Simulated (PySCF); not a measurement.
CHCl3, triplet, at the geometry of the source list (a higher spin typed on purpose: for a closed-shell molecule this is an excited state); WB97X/STO-3G (PySCF).

Here is a job for PySCF.
```python
from pyscf import gto, scf, dft

mol = gto.Mole()
mol.atom = '''
    Cl   -0.800000    1.481100   -0.435100
    C     0.002900    0.001100    0.115800
    Cl   -0.902500   -1.429700   -0.405600
    Cl    1.668900   -0.063700   -0.483400
    H     0.030600    0.011200    1.208400
'''
mol.basis = 'sto-3g'
mol.charge = 0
mol.spin = 2
mol.verbose = 5
mol.build()

mf = dft.UKS(mol)
mf.xc = 'wb97x'
mf.grids.atom_grid = (50, 194)
mf.kernel()
```

Output, abridged:

```
PySCF version 2.14.0

[INPUT] verbose = 5
[INPUT] max_memory = 4000
[INPUT] num. atoms = 5
[INPUT] num. electrons = 58
[INPUT] charge = 0
[INPUT] spin (= nelec alpha-beta = 2S) = 2
[INPUT] symmetry False subgroup None
[INPUT] Mole.unit = angstrom
[INPUT] Symbol           X                Y                Z      unit          X                Y                Z       unit  Magmom
[...]
[INPUT] ---------------- BASIS SET ----------------
[INPUT] l, kappa, [nprim/nctr], expnt,             c_1 c_2 ...
[INPUT] Cl
[...]
                                109.5358542       0.5353281423
                                29.64467686       0.4446345422
[...]
                                9.053563477       0.3995128261
                                2.944499834       0.7001154689
[...]
                                0.5940934274      0.2255954336
                                0.232524141       0.900398426
[...]
                                9.053563477       0.6076837186
                                2.944499834       0.3919573931
[...]
                                0.5940934274      0.5951670053
                                0.232524141       0.462001012
[INPUT] C
[...]
                                13.045096         0.53532814
                                3.5305122         0.44463454
[...]
                                0.6834831         0.39951283
                                0.2222899         0.70011547
[...]
                                0.6834831         0.60768372
                                0.2222899         0.39195739
[INPUT] H
[...]
                                0.62391373        0.53532814
                                0.1688554         0.44463454

nuclear repulsion = 263.271923455643
number of shells = 19
number of NR pGTOs = 99
number of NR cGTOs = 33
basis = sto-3g
ecp = {}

******** <class 'pyscf.dft.uks.UKS'> ********
method = UKS
initial guess = minao
damping factor = 0
level_shift factor = 0
DIIS = <class 'pyscf.scf.diis.CDIIS'>
diis_start_cycle = 1
diis_space = 8
diis_damp = 0
SCF conv_tol = 1e-09
SCF conv_tol_grad = None
SCF max_cycles = 50
direct_scf = True
direct_scf_tol = 1e-13
number electrons alpha = 30  beta = 28
XC library pyscf.dft.libxc version 7.1.2
    S. Lehtola, C. Steigemann, M. J. T. Oliveira, and M. A. L. Marques,  SoftwareX 7, 1–5 (2018)
XC functionals = wb97x
    J.-D. Chai and M. Head-Gordon,  J. Chem. Phys. 128, 084106 (2008)
radial grids:
    Treutler-Ahlrichs [JCP 102, 346 (1995); DOI:10.1063/1.469408] (M4) radial grids

becke partition: Becke, JCP 88, 2547 (1988); DOI:10.1063/1.454033
pruning grids: <function nwchem_prune>
grids dens level: 3
symmetrized grids: False
atomic radii adjust function: <function treutler_atomic_radii_adjust>
User specified grid scheme (50, 194)
small_rho_cutoff = 0
Set gradient conv threshold to 3.16228e-05
atom Cl rad-grids = 50, ang-grids = [ 50  50  50  50  50  50  50  50  50  50  50  50  50  50  50  86  86  86
  86  86  86  86  86 170 170 170 170 170 194 194 194 194 194 194 194 194
 194 194 194 194 170 170 170 170 170 170 170 170 170 170]
atom C rad-grids = 50, ang-grids = [ 50  50  50  50  50  50  50  50  50  50  50  50  50  50  50  86  86  86
  86  86  86 170 170 170 170 170 194 194 194 194 194 194 194 194 194 194
 194 194 194 170 170 170 170 170 170 170 170 170 170 170]
atom H rad-grids = 50, ang-grids = [ 50  50  50  50  50  50  50  50  50  50  50  50  50  50  50  86  86  86
  86 170 170 170 170 170 194 194 194 194 194 194 194 194 194 194 194 194
 194 170 170 170 170 170 170 170 170 170 170 170 170 170]
tot_boxes 2184, boxes in each direction [11 12 10]
Padding 4 grids
tot grids = 32136
nelec by numeric integration = [28.74730518 28.74730518]
E1 = -2454.558081267627  E2 = 788.0028443364592  Ecoul = 877.8939651788568  Exc = -89.89112084239756
init E= -1403.28331347553
cond(S) = 7.485565883710767

  alpha mo_energy =
[-1.00701339e+02 -1.00701338e+02 -1.00701336e+02 -1.02018566e+01
 -9.58349386e+00 -9.58333870e+00 -9.58333777e+00 -7.35698936e+00
 -7.35694697e+00 -7.35693711e+00 -7.35420909e+00 -7.35398147e+00
 -7.35397835e+00 -7.35375870e+00 -7.35363695e+00 -7.35363537e+00
 -1.33149806e+00 -1.04380699e+00 -1.04379198e+00 -8.29131677e-01
 -6.32650153e-01 -6.17579512e-01 -6.17552302e-01 -5.03151556e-01
 -5.03145534e-01 -4.60645874e-01 -4.60645085e-01 -4.46611328e-01
 -4.06842439e-01  3.00939612e-02  1.32753635e-01  1.32775188e-01
  4.18351454e-01]
  beta  mo_energy =
[-1.00701339e+02 -1.00701338e+02 -1.00701336e+02 -1.02018566e+01
 -9.58349386e+00 -9.58333870e+00 -9.58333777e+00 -7.35698936e+00
 -7.35694697e+00 -7.35693711e+00 -7.35420909e+00 -7.35398147e+00
 -7.35397835e+00 -7.35375870e+00 -7.35363695e+00 -7.35363537e+00
 -1.33149806e+00 -1.04380699e+00 -1.04379198e+00 -8.29131677e-01
 -6.32650153e-01 -6.17579512e-01 -6.17552302e-01 -5.03151556e-01
 -5.03145534e-01 -4.60645874e-01 -4.60645085e-01 -4.46611328e-01
 -4.06842439e-01  3.00939612e-02  1.32753635e-01  1.32775188e-01
  4.18351454e-01]
multiplicity <S^2> = 2  2S+1 = 3
nelec by numeric integration = [29.99999372 27.99999566]
E1 = -2464.659942670626  E2 = 798.0204959613859  Ecoul = 888.4636800634929  Exc = -90.44318410210703
cycle= 1 E= -1403.3675232536  delta_E= -0.0842  |g|= 0.362  |ddm|= 2.89

  alpha mo_energy =
[-1.00385099e+02 -1.00384995e+02 -1.00384957e+02 -1.05495933e+01
 -9.31558796e+00 -9.31550583e+00 -9.31514440e+00 -7.09413950e+00
 -7.09405771e+00 -7.09396078e+00 -7.08317920e+00 -7.08309146e+00
 -7.08288554e+00 -7.08010900e+00 -7.07959138e+00 -7.07951788e+00
 -1.15852287e+00 -9.36605780e-01 -9.36544060e-01 -8.79209530e-01
 -6.64118981e-01 -5.67054267e-01 -5.67015425e-01 -3.99736292e-01
 -3.99734835e-01 -3.95180785e-01 -3.66952523e-01 -3.66935537e-01
 -3.49674416e-01 -1.48742652e-01  9.08839081e-02  9.08963609e-02
  2.26191784e-01]
  beta  mo_energy =
[-100.38308854 -100.38298489 -100.3829465   -10.53208909   -9.31296004
   -9.3128791    -9.31248109   -7.08916272   -7.08908418   -7.08897614
[...]
   -7.13341205   -1.00829996   -0.8882239    -0.88819211   -0.71969908
   -0.54197812   -0.50780411   -0.50775687   -0.38336175   -0.38333085
   -0.35676813   -0.34341388   -0.34338322   -0.15415947    0.25187465
    0.26944819    0.26949335    0.48350408]
multiplicity <S^2> = 2.0030644  2S+1 = 3.0020422
nelec by numeric integration = [29.99999451 27.99999614]
E1 = -2464.407300847904  E2 = 797.636966298375  Ecoul = 887.9932763017301  Exc = -90.35631000335519
cycle= 11 E= -1403.49841109389  delta_E= 1.42e-09  |g|= 2.97e-05  |ddm|= 6.19e-05

  alpha mo_energy =
[-1.00454963e+02 -1.00454954e+02 -1.00454885e+02 -1.01899033e+01
 -9.37108593e+00 -9.37104151e+00 -9.37067508e+00 -7.15110782e+00
 -7.15106906e+00 -7.15097076e+00 -7.14085433e+00 -7.14080982e+00
 -7.14058980e+00 -7.13561005e+00 -7.13509431e+00 -7.13504905e+00
 -1.03656424e+00 -9.13391714e-01 -9.13364113e-01 -7.52613521e-01
 -5.91747213e-01 -5.37115351e-01 -5.37094181e-01 -4.17153788e-01
 -4.17130894e-01 -4.00162455e-01 -3.84129541e-01 -3.84120769e-01
 -3.67615354e-01 -7.81367675e-02  2.23059009e-01  2.23117760e-01
  4.45862351e-01]
  beta  mo_energy =
[-100.45248506 -100.45247317 -100.45240906  -10.17471677   -9.36810443
   -9.36806135   -9.3676563    -7.14563558   -7.14559205   -7.14548553
   -7.13593099   -7.13589092   -7.13567249   -7.13399041   -7.13346345
   -7.13341983   -1.00830099   -0.8882252    -0.88819237   -0.71969924
   -0.54197873   -0.50780552   -0.50775728   -0.38335909   -0.38333474
   -0.35676869   -0.34341244   -0.34338591   -0.15416011    0.25187291
    0.26944827    0.26949007    0.48350438]
multiplicity <S^2> = 2.0030643  2S+1 = 3.0020422
nelec by numeric integration = [29.99999451 27.99999614]
E1 = -2464.4073057493456  E2 = 797.6369712086541  Ecoul = 887.993281001141  Exc = -90.35630979248685
cycle= 12 E= -1403.49841108505  delta_E= 8.84e-09  |g|= 2.63e-05  |ddm|= 0.000415

  alpha mo_energy =
[-1.00454973e+02 -1.00454938e+02 -1.00454887e+02 -1.01898994e+01
 -9.37108547e+00 -9.37103917e+00 -9.37067378e+00 -7.15110314e+00
 -7.15106764e+00 -7.15097259e+00 -7.14085640e+00 -7.14080489e+00
 -7.14058863e+00 -7.13560902e+00 -7.13509390e+00 -7.13504639e+00
 -1.03656328e+00 -9.13400541e-01 -9.13353286e-01 -7.52613870e-01
 -5.91746540e-01 -5.37118978e-01 -5.37088530e-01 -4.17153409e-01
 -4.17129682e-01 -4.00162024e-01 -3.84126667e-01 -3.84121787e-01
 -3.67614500e-01 -7.81351132e-02  2.23074851e-01  2.23104265e-01
  4.45861022e-01]
  beta  mo_energy =
[-100.45249355 -100.45246074 -100.45240843  -10.17471278   -9.36810392
   -9.3680592    -9.36765491   -7.14562958   -7.14559415   -7.14548535
   -7.13593362   -7.13588599   -7.13567079   -7.13398935   -7.13346328
   -7.13341698   -1.00830008   -0.88823227   -0.88818346   -0.71969959
   -0.54197859   -0.50781093   -0.50774927   -0.3833558    -0.38333644
   -0.35676789   -0.34340059   -0.34339602   -0.15415942    0.25187395
    0.26945735    0.26948498    0.48350325]
multiplicity <S^2> = 2.0030639  2S+1 = 3.0020419
nelec by numeric integration = [29.99999451 27.99999614]
E1 = -2464.407301529173  E2 = 797.6369670174145  Ecoul = 887.9932769854244  Exc = -90.35630996800995
cycle= 13 E= -1403.49841105612  delta_E= 2.89e-08  |g|= 8.64e-06  |ddm|= 0.0026

  alpha mo_energy =
[-1.00454980e+02 -1.00454937e+02 -1.00454882e+02 -1.01899008e+01
 -9.37108903e+00 -9.37103684e+00 -9.37067329e+00 -7.15110676e+00
 -7.15106677e+00 -7.15097060e+00 -7.14086097e+00 -7.14080224e+00
 -7.14058735e+00 -7.13560983e+00 -7.13509665e+00 -7.13504367e+00
 -1.03656375e+00 -9.13402687e-01 -9.13351463e-01 -7.52614132e-01
 -5.91746845e-01 -5.37120229e-01 -5.37088068e-01 -4.17155436e-01
 -4.17127991e-01 -4.00162245e-01 -3.84126786e-01 -3.84121620e-01
 -3.67614647e-01 -7.81352932e-02  2.23074324e-01  2.23102846e-01
  4.45860562e-01]
  beta  mo_energy =
[-100.45249995 -100.45245948 -100.45240429  -10.17471405   -9.36810724
   -9.36805705   -9.36765457   -7.14563239   -7.14559385   -7.14548375
   -7.13593773   -7.13588368   -7.13566977   -7.13399013   -7.13346595
   -7.13341438   -1.00830037   -0.88823357   -0.88818281   -0.71969947
   -0.54197874   -0.50781221   -0.50774846   -0.38335774   -0.38333469
   -0.35676803   -0.34340079   -0.34339653   -0.15415953    0.2518735
    0.26945733    0.26948467    0.48350343]
multiplicity <S^2> = 2.0030639  2S+1 = 3.0020419
nelec by numeric integration = [29.99999451 27.99999614]
E1 = -2464.4073040146477  E2 = 797.6369695023868  Ecoul = 887.9932794601465  Exc = -90.35630995775972
cycle= 14 E= -1403.49841105662  delta_E= -5.02e-10  |g|= 7.7e-06  |ddm|= 0.000176

  alpha mo_energy =
[-1.00454980e+02 -1.00454937e+02 -1.00454882e+02 -1.01899005e+01
 -9.37108896e+00 -9.37103675e+00 -9.37067319e+00 -7.15110662e+00
 -7.15106678e+00 -7.15097049e+00 -7.14086088e+00 -7.14080219e+00
 -7.14058720e+00 -7.13560975e+00 -7.13509662e+00 -7.13504352e+00
 -1.03656365e+00 -9.13402563e-01 -9.13351439e-01 -7.52614144e-01
 -5.91746814e-01 -5.37119870e-01 -5.37088284e-01 -4.17155559e-01
 -4.17127751e-01 -4.00162220e-01 -3.84126555e-01 -3.84121688e-01
 -3.67614584e-01 -7.81352353e-02  2.23074274e-01  2.23103160e-01
  4.45860511e-01]
  beta  mo_energy =
[-100.45249976 -100.45245979 -100.45240387  -10.1747138    -9.3681072
   -9.36805694   -9.36765446   -7.14563239   -7.14559382   -7.14548355
   -7.13593765   -7.13588363   -7.13566964   -7.13399005   -7.13346593
   -7.13341421   -1.00830027   -0.8882337    -0.88818254   -0.71969949
   -0.54197864   -0.50781244   -0.50774811   -0.38335796   -0.38333435
   -0.35676798   -0.34340055   -0.34339674   -0.1541594     0.25187374
    0.26945746    0.2694847     0.48350339]
multiplicity <S^2> = 2.0030639  2S+1 = 3.0020419
nelec by numeric integration = [29.99999451 27.99999614]
E1 = -2464.407304057655  E2 = 797.636969544915  Ecoul = 887.9932795226593  Exc = -90.35630997774433
Extra cycle  E= -1403.4984110571  delta_E= -4.79e-10  |g|= 7.45e-06  |ddm|= 5.92e-05
converged SCF energy = -1403.4984110571  <S^2> = 2.0030639  2S+1 = 3.0020419
```
